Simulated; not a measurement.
P:
```
CELL_PARAMETERS angstrom
      1.64888    -5.34382     0.00000
      1.64888     5.34382     0.00000
      0.00000     0.00000     4.47279
ATOMIC_POSITIONS crystal
  P  0.40122 0.59878 0.58565
  P  0.59878 0.40122 0.41435
  P  0.90122 0.09878 0.91435
  P  0.09878 0.90122 0.08565
```

Relaxed with r²SCAN+D4. Special points in fractions of this cell's reciprocal vectors: Γ (0.000, 0.000, 0.000); Y (-0.500, 0.500, 0.000); C0 (-0.274, 0.726, 0.000); Σ0 (0.274, 0.274, 0.000); Z (0.000, 0.000, 0.500); A0 (0.274, 0.274, 0.500); E0 (-0.274, 0.726, 0.500); T (-0.500, 0.500, 0.500); S (0.000, 0.500, 0.000); R (0.000, 0.500, 0.500).

**Question.** List the band energies nearest the Fermi level at these points for plane-wave PAW r²SCAN+D4.

**Answer.** In eV from the Fermi level; about four levels below and three above (degenerate sets whole), none deeper than 8.9 eV; points with the same levels are listed once.

| k | below | above |
|---|---|---|
| Γ | -4.48 -3.13 -2.92 -1.54 | 0.53 1.10 1.94 |
| Y | -4.62 -2.69 -1.83 -0.03 | 0.01 0.77 2.25 |
| C0 | -4.05 -3.75 -2.99 -2.64 | 0.81 0.81 1.15 |
| Z | -3.62 -3.62 -1.76 -1.76 | 1.52 1.52 2.78 2.78 |
| A0 | -5.15 -5.15 -2.06 -2.06 | 1.82 1.82 3.53 3.53 |
| T | -3.02 -3.02 -2.07 -2.07 | 1.45 1.45 2.69 2.69 |
| S | -3.74 -3.74 -2.94 -2.94 | 0.74 0.74 1.37 1.37 |
| R | -5.79 -5.79 -2.15 -2.15 | 1.67 1.67 3.69 3.69 |

Space group Cmce (black phosphorus). The cell was relaxed with r²SCAN+D4 under the symmetry of its start. The measured gap is 0.35 eV (temperature not stated; as given in arXiv:1807.05623), which this level misses. The Fermi level of a semimetal is unsure by some 0.05 eV on such meshes.

Potentials: the later of the program's two PAW sets.
